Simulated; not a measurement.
# C₃H₄N₂O: a spread of methods and bases

Aim: run C₃H₄N₂O under a spread of inputs, and see what each costs and gives.

Method: the settings change from run to run; program: unnamed code, Gaussian basis.

## Step 1: The relaxed structure

An earlier PBE0-D4 in a triple-zeta def2 set relaxation fixed the geometry.

SMILES `N=C=CC(=N)O`, 10 atoms, charge 0, spin multiplicity 1.

Atoms are counted from 1 here; the program's logs count them from 0.

Bond lengths: N1–C2 1.209 Å, N1–H7 1.017 Å, C2–C3 1.315 Å, C3–C4 1.453 Å, C3–H8 1.081 Å, C4–N5 1.267 Å, C4–O6 1.358 Å, N5–H9 1.018 Å, O6–H10 0.962 Å. Angles: C2–N1–H7 118.2°, N1–C2–C3 174.2°, C2–C3–C4 123.0°, C2–C3–H8 119.4°, C4–C3–H8 117.6°, C3–C4–N5 120.7°, C3–C4–O6 112.0°, N5–C4–O6 127.3°, C4–N5–H9 112.7°, C4–O6–H10 108.9°.

Geometry (Å):

```mol
C3H4N2O
  3D, bonds by distance, orders not assigned

 10  9  0  0  0  0  0  0  0  0999 V2000
    1.2991   -0.1523    2.3021 N   0  0
    0.5857   -0.4502    1.3723 C   0  0
   -0.0854   -0.8414    0.3108 C   0  0
   -0.3237    0.0187   -0.8364 C   0  0
   -0.9732   -0.4051   -1.8386 N   0  0
    0.2194    1.2522   -0.6702 O   0  0
    0.8744    0.2949    3.1105 H   0  0
   -0.4951   -1.8415    0.2815 H   0  0
   -1.0678    0.2963   -2.5702 H   0  0
    0.0496    1.7772   -1.4589 H   0  0
  1  2  8  0
  2  3  8  0
  3  4  8  0
  4  5  8  0
  4  6  8  0
  1  7  8  0
  3  8  8  0
  5  9  8  0
  6 10  8  0
M  END
```

## Step 2: RPA/pcseg-2

Options: finite nuclei, correlated electrons set to all.

The input, in.yaml:

```yaml
crystal:
  periodic: [false, false, false]
  atoms:
    - {symbol: N, position_ang: [1.299104, -0.152305, 2.302124]}
    - {symbol: C, position_ang: [0.585691, -0.450229, 1.372276]}
    - {symbol: C, position_ang: [-0.085432, -0.841357, 0.310752]}
    - {symbol: C, position_ang: [-0.323736, 0.018694, -0.836356]}
    - {symbol: N, position_ang: [-0.973193, -0.405073, -1.838613]}
    - {symbol: O, position_ang: [0.219449, 1.252211, -0.670220]}
    - {symbol: H, position_ang: [0.874398, 0.294905, 3.110542]}
    - {symbol: H, position_ang: [-0.495053, -1.841546, 0.281509]}
    - {symbol: H, position_ang: [-1.067834, 0.296310, -2.570163]}
    - {symbol: H, position_ang: [0.049604, 1.777190, -1.458851]}
basis:
  gaussian: {orbitals: pcseg-2, nuclear_model: gaussian}
hamiltonian: {xc: {name: r2SCAN}}
correlation: {method: rpa, electrons: all}
```

Launch:

```sh
$ dft run in.yaml --threads 4 --pin off --events-out ev --progress --plain --max-ram 10444MiB
```

Standard output:

```text
Functional definition: r2SCAN
  name "r2SCAN"
  cite "Furness, Kaplan, Ning, Perdew & Sun, J. Phys. Chem. Lett. 11, 8208 (2020) doi:10.1021/acs.jpclett.0c02405"
  cite "Furness, Kaplan, Ning, Perdew & Sun, J. Phys. Chem. Lett. 11, 9248 (2020) doi:10.1021/acs.jpclett.0c03077"
  parent r2scan
  parameter k0 = 0.174
  parameter k1 = 0.065
  parameter a1 = 4.9479
  exchange = r2scan_x(k0 = k0, k1 = k1, a1 = a1)
  correlation = r2scan_c
1416 factors; integrals over basis functions are off by at most 1.1e-3 eV
mean field evaluation 1: about -8187.2944 eV, gradient 8.2e1 eV
mean field evaluation 2: about -8187.2984 eV, gradient 8.2e1 eV
mean field evaluation 4: about -8197.3279 eV, gradient 3.6e1 eV
mean field evaluation 8: about -8200.4097 eV, gradient 9.6e-1 eV
mean field evaluation 16: about -8200.4103 eV, gradient 4.7e-4 eV
mean field -8200.41032247 eV, -301.3595209130 hartree, gradient 6.3e-6 eV, S^2 0.000000; 1 other end points of the search recorded, 0 dependent functions left out
reference -8155.27997310 eV, -299.7010111642 hartree; 22, 22 occupied and 214, 214 virtual orbitals, 1416 factors
Total energy: -8200.61736975 eV, -301.3671297602 hartree
```

Wall time 3.1 s (4 threads of AMD EPYC 9R45, shared host); peak memory 0.57 GiB.

## Step 3: CAM-B3LYP/pcseg-2

Set apart from the defaults: a grid of angular degree 11, finite nuclei, D3(BJ) with three-body dispersion, the search for lower states set to full.

in.yaml, as its differences from that of step 2:

```diff
@@ -14,4 +14,5 @@
 basis:
-  gaussian: {orbitals: pcseg-2, nuclear_model: gaussian}
-hamiltonian: {xc: {name: r2SCAN}}
-correlation: {method: rpa, electrons: all}
+  gaussian: {orbitals: pcseg-2, final_grid: {core_spheres: 5, valence_spheres: 4, degree: 11}, nuclear_model: gaussian}
+hamiltonian: {xc: {name: CAM-B3LYP}, dispersion: d3bjatm}
+scf: {lower_state_search: full}
+output: {forces: true}
```

Same command.

Standard output (excerpt; [...] marks lines left out):

```text
Functional definition: CAM-B3LYP
  name "CAM-B3LYP"
  cite "Yanai, Tew & Handy, Chem. Phys. Lett. 393, 51 (2004) doi:10.1016/j.cplett.2004.06.011"
  cite "Iikura, Tsuneda, Yanai & Hirao, J. Chem. Phys. 115, 3540 (2001) doi:10.1063/1.1383587"
  cite "Becke, Phys. Rev. A 38, 3098 (1988) doi:10.1103/PhysRevA.38.3098"
  cite "Lee, Yang & Parr, Phys. Rev. B 37, 785 (1988) doi:10.1103/PhysRevB.37.785"
  cite "Vosko, Wilk & Nusair, Can. J. Phys. 58, 1200 (1980) doi:10.1139/p80-159"
[...]
  # Exact exchange under (alpha + beta erf(omega r))/r, Becke's under what is left of 1/r.
[...]
1146 factors; their error is unknown
309 factors; integrals over basis functions are off by at most 1.4e-5 eV
[...]
mean field -8201.21877189 eV, -301.3892308813 hartree, gradient 5.4e-5 eV, S^2 0.000000; 0 other end points of the search recorded, 0 dependent functions left out
[...]
Atom 0 at     1.299104    -0.152305     2.302124 Å, force    -0.209433    -0.063844    -0.114448 eV/Å
Atom 1 at     0.585691    -0.450229     1.372276 Å, force     0.030296     0.037584    -0.034076 eV/Å
Atom 2 at    -0.085432    -0.841357     0.310752 Å, force     0.072509    -0.024099     0.216208 eV/Å
Atom 3 at    -0.323736     0.018694    -0.836356 Å, force    -0.161622    -0.276198    -0.118349 eV/Å
Atom 4 at    -0.973193    -0.405073    -1.838613 Å, force     0.165190     0.264497     0.116597 eV/Å
Atom 5 at     0.219449     1.252211    -0.670220 Å, force    -0.041433     0.034921    -0.127877 eV/Å
Atom 6 at     0.874398     0.294905     3.110542 Å, force     0.037398    -0.059356    -0.101165 eV/Å
Atom 7 at    -0.495053    -1.841546     0.281509 Å, force     0.069594     0.081314     0.074224 eV/Å
Atom 8 at    -1.067834     0.296310    -2.570163 Å, force     0.000987    -0.084651     0.060477 eV/Å
Atom 9 at     0.049604     1.777190    -1.458851 Å, force     0.036515     0.089831     0.028409 eV/Å
Dipole moment:    -0.095339     0.449243     0.174316 e Å
```

Wall time 1.6 s (4 threads of AMD EPYC 9R45, shared host); peak memory 0.66 GiB.

Largest force 0.341 eV/Å, dipole 2.36 D.

## Step 4: wB97M-V/aug-pcseg-2

This run has charge +1, multiplicity 2, atoms shaken by 0.15 Å, finite nuclei.

The input, in.yaml:

```yaml
crystal:
  periodic: [false, false, false]
  atoms:
    - {symbol: N, position_ang: [1.200943, -0.359438, 2.310252]}
    - {symbol: C, position_ang: [0.669152, -0.488575, 1.302806]}
    - {symbol: C, position_ang: [0.036817, -0.492782, 0.356685]}
    - {symbol: C, position_ang: [-0.221060, 0.119385, -0.902463]}
    - {symbol: N, position_ang: [-1.017539, -0.139915, -1.584298]}
    - {symbol: O, position_ang: [0.335231, 1.175436, -0.786811]}
    - {symbol: H, position_ang: [0.755968, 0.236931, 3.135283]}
    - {symbol: H, position_ang: [-0.534279, -1.684856, 0.237555]}
    - {symbol: H, position_ang: [-1.126714, 0.184520, -2.664355]}
    - {symbol: H, position_ang: [0.009973, 1.621931, -1.298693]}
basis:
  gaussian: {orbitals: aug-pcseg-2, nuclear_model: gaussian}
total_charge: 1
magnetization: {spin_polarized: true, initial_magnetization: 1}
hamiltonian: {xc: {name: wB97M-V}}
output: {forces: true}
```

Launched as before.

Standard output:

```text
Functional definition: wB97M-V
  name "wB97M-V"
  cite "Mardirossian & Head-Gordon, J. Chem. Phys. 144, 214110 (2016) doi:10.1063/1.4952647"
  cite "Becke, J. Chem. Phys. 107, 8554 (1997) doi:10.1063/1.475007"
  cite "Vydrov & Van Voorhis, J. Chem. Phys. 133, 244103 (2010) doi:10.1063/1.3521275"
  # Of w^i u^j: cxij and so on, Table III.
  parameter omega = 0.3/bohr
  parameter cx = 0.15
  parameter cx01 = 1.007
  parameter cx10 = 0.259
  parameter css00 = 0.443
  parameter css04 = -1.437
  parameter css10 = -4.535
  parameter css20 = -3.390
  parameter css43 = 4.278
  parameter cos00 = 1.000
  parameter cos10 = 1.358
  parameter cos20 = 2.924
  parameter cos21 = -8.812
  parameter cos60 = -1.390
  parameter cos61 = 9.142
  parameter b = 6.0
  parameter c = 0.01
  gx(w, u) = 1 - cx + cx01*u + cx10*w
  gss(w, u) = css00 + css04*u^4 + css10*w + css20*w^2 + css43*w^4*u^3
  gos(w, u) = cos00 + cos10*w + (cos20 + cos21*u)*w^2 + (cos60 + cos61*u)*w^6
  exchange = spin_sum(e_x_unif_sr(omega)*gx(b97_w, b97_u_x)) + cx*exact_x_sr(omega) + exact_x_lr(omega)
  correlation = spin_sum(e_c_pw_mod_same_spin*gss(b97_w, b97_u_same))
      + integral(e_c_pw_mod_opposite_spin*gos(b97_w_opposite, b97_u_opposite)) + vv10(b, c)
1411 factors; their error is unknown
658 factors; integrals over basis functions are off by at most 3.2e-5 eV
mean field evaluation 1: about -8170.8924 eV, gradient 6.1e1 eV
mean field evaluation 2: about -8176.2758 eV, gradient 4.8e1 eV
mean field evaluation 4: about -8184.3650 eV, gradient 2.9e0 eV
mean field evaluation 8: about -8184.4079 eV, gradient 1.3e-1 eV
mean field evaluation 16: about -8184.3748 eV, gradient 1.1e-2 eV
mean field evaluation 32: about -8184.3748 eV, gradient 4.7e-5 eV
mean field -8184.37480010 eV, -300.7702263350 hartree, gradient 4.7e-5 eV, S^2 0.767537; 2 other end points of the search recorded, 0 dependent functions left out
the calculation of the forces begins
reference -8184.37486778 eV, -300.7702288223 hartree; 22, 21 occupied and 346, 347 virtual orbitals, 1411 factors
Total energy: -8184.37486778 eV, -300.7702288223 hartree
Atom 0 at     1.200943    -0.359438     2.310252 Å, force     0.251956     2.202168     6.669276 eV/Å
Atom 1 at     0.669152    -0.488575     1.302806 Å, force     8.354190     0.922117    11.007396 eV/Å
Atom 2 at     0.036817    -0.492782     0.356685 Å, force   -12.143972    -9.206560   -14.103609 eV/Å
Atom 3 at    -0.221060     0.119385    -0.902463 Å, force     9.520225     0.299130    12.905406 eV/Å
Atom 4 at    -1.017539    -0.139915    -1.584298 Å, force   -16.231630    -7.541193   -18.625705 eV/Å
Atom 5 at     0.335231     1.175436    -0.786811 Å, force    15.811803    -3.103674    14.829242 eV/Å
Atom 6 at     0.755968     0.236931     3.135283 Å, force     1.947029    -1.657289    -1.564802 eV/Å
Atom 7 at    -0.534279    -1.684856     0.237555 Å, force     1.429889     3.222450     0.802909 eV/Å
Atom 8 at    -1.126714     0.184520    -2.664355 Å, force     0.082199    -0.507581     3.903081 eV/Å
Atom 9 at     0.009973     1.621931    -1.298693 Å, force    -9.021691    15.370431   -15.823194 eV/Å
Dipole moment:    -0.017602     0.022024     0.461712 e Å
```

Wall time 36 s (4 threads of AMD EPYC 9R45, shared host); peak memory 2.6 GiB.

Largest force 25.831 eV/Å, ⟨S²⟩ 0.768.

## Step 5: revPBE0/def2-TZVPP

Set apart from the defaults: finite nuclei, D4 dispersion, the search for lower states set to full.

The input, in.yaml:

```yaml
crystal:
  periodic: [false, false, false]
  atoms:
    - {symbol: N, position_ang: [1.299104, -0.152305, 2.302124]}
    - {symbol: C, position_ang: [0.585691, -0.450229, 1.372276]}
    - {symbol: C, position_ang: [-0.085432, -0.841357, 0.310752]}
    - {symbol: C, position_ang: [-0.323736, 0.018694, -0.836356]}
    - {symbol: N, position_ang: [-0.973193, -0.405073, -1.838613]}
    - {symbol: O, position_ang: [0.219449, 1.252211, -0.670220]}
    - {symbol: H, position_ang: [0.874398, 0.294905, 3.110542]}
    - {symbol: H, position_ang: [-0.495053, -1.841546, 0.281509]}
    - {symbol: H, position_ang: [-1.067834, 0.296310, -2.570163]}
    - {symbol: H, position_ang: [0.049604, 1.777190, -1.458851]}
basis:
  gaussian: {orbitals: def2-TZVPP, nuclear_model: gaussian}
hamiltonian: {xc: {name: revPBE0}, dispersion: d4}
scf: {lower_state_search: full}
output: {forces: true}
```

Same command.

Standard output (excerpt; [...] marks lines left out):

```text
Functional definition: revPBE0
  name "revPBE0"
  cite "Zhang & Yang, Phys. Rev. Lett. 80, 890 (1998) doi:10.1103/PhysRevLett.80.890"
  cite "Adamo & Barone, J. Chem. Phys. 110, 6158 (1999) doi:10.1063/1.478522"
  cite "Perdew, Burke & Ernzerhof, Phys. Rev. Lett. 77, 3865 (1996) doi:10.1103/PhysRevLett.77.3865"
[...]
1237 factors; their error is unknown
[...]
mean field -8200.99771001 eV, -301.3811070070 hartree, gradient 5.4e-5 eV, S^2 0.000000; 0 other end points of the search recorded, 0 dependent functions left out
[...]
reference -8200.99774335 eV, -301.3811082320 hartree; 22, 22 occupied and 220, 220 virtual orbitals, 1237 factors
Total energy: -8201.45126862 eV, -301.3977749786 hartree
Atom 0 at     1.299104    -0.152305     2.302124 Å, force     0.139039     0.067980     0.180755 eV/Å
Atom 1 at     0.585691    -0.450229     1.372276 Å, force    -0.072136    -0.016525    -0.031665 eV/Å
Atom 2 at    -0.085432    -0.841357     0.310752 Å, force    -0.061252    -0.143935    -0.016792 eV/Å
Atom 3 at    -0.323736     0.018694    -0.836356 Å, force     0.013612     0.009636     0.018413 eV/Å
Atom 4 at    -0.973193    -0.405073    -1.838613 Å, force    -0.111759    -0.068573    -0.176876 eV/Å
Atom 5 at     0.219449     1.252211    -0.670220 Å, force     0.052736     0.231957    -0.075898 eV/Å
Atom 6 at     0.874398     0.294905     3.110542 Å, force    -0.001213    -0.016492    -0.034766 eV/Å
Atom 7 at    -0.495053    -1.841546     0.281509 Å, force     0.011877     0.019651     0.007641 eV/Å
Atom 8 at    -1.067834     0.296310    -2.570163 Å, force     0.010172    -0.010437     0.029367 eV/Å
Atom 9 at     0.049604     1.777190    -1.458851 Å, force     0.018923    -0.073261     0.099821 eV/Å
Dipole moment:    -0.079768     0.432303     0.176884 e Å
```

Wall time 1.8 s (4 threads of AMD EPYC 9R45, shared host); peak memory 0.61 GiB.

Largest force 0.250 eV/Å, dipole 2.28 D.

## Step 6: B3LYP5/def2-TZVPP

Set apart from the defaults: charge -1, multiplicity 2, relativity set to none.

in.yaml, as its differences from that of step 5:

```diff
@@ -14,5 +14,5 @@
 basis:
-  gaussian: {orbitals: def2-TZVPP, nuclear_model: gaussian}
-hamiltonian: {xc: {name: revPBE0}, dispersion: d4}
-scf: {lower_state_search: full}
-output: {forces: true}
+  gaussian: {orbitals: def2-TZVPP}
+total_charge: -1
+magnetization: {spin_polarized: true, initial_magnetization: 1}
+hamiltonian: {xc: {name: B3LYP5}, pseudopotentials: {relativity: none}}
```

Same command.

Standard output (excerpt; [...] marks lines left out):

```text
Functional definition: B3LYP5
  name "B3LYP5"
  cite "Stephens, Devlin, Chabalowski & Frisch, J. Phys. Chem. 98, 11623 (1994) doi:10.1021/j100096a001"
  cite "Becke, Phys. Rev. A 38, 3098 (1988) doi:10.1103/PhysRevA.38.3098"
  cite "Lee, Yang & Parr, Phys. Rev. B 37, 785 (1988) doi:10.1103/PhysRevB.37.785"
  cite "Vosko, Wilk & Nusair, Can. J. Phys. 58, 1200 (1980) doi:10.1139/p80-159"
[...]
1237 factors; their error is unknown
[...]
mean field -8199.16700942 eV, -301.3138300011 hartree, gradient 6.3e-6 eV, S^2 0.758848; 8 other end points of the search recorded, 0 dependent functions left out
reference -8199.16728960 eV, -301.3138402977 hartree; 23, 22 occupied and 219, 220 virtual orbitals, 1237 factors
Total energy: -8199.16728960 eV, -301.3138402977 hartree
```

It took 9.5 s on 4 threads of AMD EPYC 9R45, shared host; peak memory 1 GiB.

⟨S²⟩ 0.759.

## Step 7: B97M-V/pcseg-2

Options: multiplicity 3, atoms shaken by 0.15 Å.

The input, in.yaml:

```yaml
crystal:
  periodic: [false, false, false]
  atoms:
    - {symbol: N, position_ang: [1.248599, -0.052174, 2.088227]}
    - {symbol: C, position_ang: [0.722954, -0.458740, 1.381671]}
    - {symbol: C, position_ang: [-0.170721, -0.945909, 0.399120]}
    - {symbol: C, position_ang: [-0.380558, 0.051086, -0.616171]}
    - {symbol: N, position_ang: [-0.940370, -0.493462, -1.881492]}
    - {symbol: O, position_ang: [0.230832, 1.263090, -0.690085]}
    - {symbol: H, position_ang: [0.792856, 0.224200, 3.296938]}
    - {symbol: H, position_ang: [-0.319185, -2.063323, 0.302054]}
    - {symbol: H, position_ang: [-1.142139, 0.048724, -2.737536]}
    - {symbol: H, position_ang: [0.015880, 1.882785, -1.401526]}
basis:
  gaussian: {orbitals: pcseg-2}
magnetization: {spin_polarized: true, initial_magnetization: 2}
hamiltonian: {xc: {name: B97M-V}}
```

The command is unchanged.

Standard output (excerpt; [...] marks lines left out):

```text
Functional definition: B97M-V
  name "B97M-V"
  cite "Mardirossian & Head-Gordon, J. Chem. Phys. 142, 074111 (2015) doi:10.1063/1.4907719"
  cite "Becke, J. Chem. Phys. 107, 8554 (1997) doi:10.1063/1.475007"
  cite "Vydrov & Van Voorhis, J. Chem. Phys. 133, 244103 (2010) doi:10.1063/1.3521275"
  # Of w^i u^j: cxij and so on, Table III.
[...]
  gx(w, u) = cx00 + cx01*u + cx02*u^2 + (cx10 + cx11*u)*w
  gss(w, u) = css00 + css02*u^2 + css10*w + (css32*w^3 + css42*w^4)*u^2
  gos(w, u) = cos00 + cos01*u + cos03*u^3 + cos10*w + cos32*w^3*u^2
[...]
      + integral(e_c_pw_mod_opposite_spin*gos(b97_w_opposite, b97_u_opposite)) + vv10(b, c)
1146 factors; their error is unknown
[...]
mean field -8194.73682680 eV, -301.1510237926 hartree, gradient 7.8e-6 eV, S^2 2.017191; 3 other end points of the search recorded, 0 dependent functions left out
reference -8194.73690239 eV, -301.1510265707 hartree; 23, 21 occupied and 213, 215 virtual orbitals, 1146 factors
Total energy: -8194.73690239 eV, -301.1510265707 hartree
```

Wall time 6.5 s (4 threads of AMD EPYC 9R45, shared host); peak memory 0.5 GiB.

⟨S²⟩ 2.017.

## Step 8: HF/def2-mTZVPP

Options: a point charge of 1.00 e beside it, the search for lower states set to light.

The input, in.yaml:

```yaml
crystal:
  periodic: [false, false, false]
  atoms:
    - {symbol: N, position_ang: [1.299104, -0.152305, 2.302124]}
    - {symbol: C, position_ang: [0.585691, -0.450229, 1.372276]}
    - {symbol: C, position_ang: [-0.085432, -0.841357, 0.310752]}
    - {symbol: C, position_ang: [-0.323736, 0.018694, -0.836356]}
    - {symbol: N, position_ang: [-0.973193, -0.405073, -1.838613]}
    - {symbol: O, position_ang: [0.219449, 1.252211, -0.670220]}
    - {symbol: H, position_ang: [0.874398, 0.294905, 3.110542]}
    - {symbol: H, position_ang: [-0.495053, -1.841546, 0.281509]}
    - {symbol: H, position_ang: [-1.067834, 0.296310, -2.570163]}
    - {symbol: H, position_ang: [0.049604, 1.777190, -1.458851]}
basis:
  gaussian: {orbitals: def2-mTZVPP, point_charges: [{charge: 1.00, position_ang: [5.376, -0.393, -0.046]}]}
hamiltonian: {xc: {name: HF}}
scf: {lower_state_search: light}
output: {forces: true}
```

Launched as before.

Standard output (excerpt; [...] marks lines left out):

```text
Functional definition: HF
  name "HF"
  cite "Fock, Z. Phys. 61, 126 (1930) doi:10.1007/BF01340294"
  parent pbe
[...]
1362 factors; integrals over basis functions are off by at most 1.1e-3 eV
[...]
mean field -8156.69789797 eV, -299.7531189419 hartree, gradient 7.6e-6 eV, S^2 0.000000; 0 other end points of the search recorded, 0 dependent functions left out
[...]
reference -8156.69789797 eV, -299.7531189419 hartree; 22, 22 occupied and 127, 127 virtual orbitals, 1362 factors
Total energy: -8156.69789797 eV, -299.7531189419 hartree
Atom 0 at     1.299104    -0.152305     2.302124 Å, force    -0.551376     0.014025    -0.353364 eV/Å
Atom 1 at     0.585691    -0.450229     1.372276 Å, force     0.165979     0.050792     0.201725 eV/Å
Atom 2 at    -0.085432    -0.841357     0.310752 Å, force     0.292754    -0.452998     0.822176 eV/Å
Atom 3 at    -0.323736     0.018694    -0.836356 Å, force    -0.680443     0.097438    -1.150929 eV/Å
Atom 4 at    -0.973193    -0.405073    -1.838613 Å, force     0.886677     1.078717     0.737583 eV/Å
Atom 5 at     0.219449     1.252211    -0.670220 Å, force    -0.388393     0.024058    -1.229288 eV/Å
Atom 6 at     0.874398     0.294905     3.110542 Å, force     0.094102    -0.297360    -0.528736 eV/Å
Atom 7 at    -0.495053    -1.841546     0.281509 Å, force     0.123796     0.351530     0.076937 eV/Å
Atom 8 at    -1.067834     0.296310    -2.570163 Å, force    -0.005489    -0.481957     0.453406 eV/Å
Atom 9 at     0.049604     1.777190    -1.458851 Å, force     0.171618    -0.380229     0.912770 eV/Å
Dipole moment:    -0.308756     0.440819     0.097811 e Å
```

Wall time 0.85 s (4 threads of AMD EPYC 9R45, shared host); peak memory 0.32 GiB.

Largest force 1.579 eV/Å, dipole 2.63 D.

(Continued in part 2 of 2.)
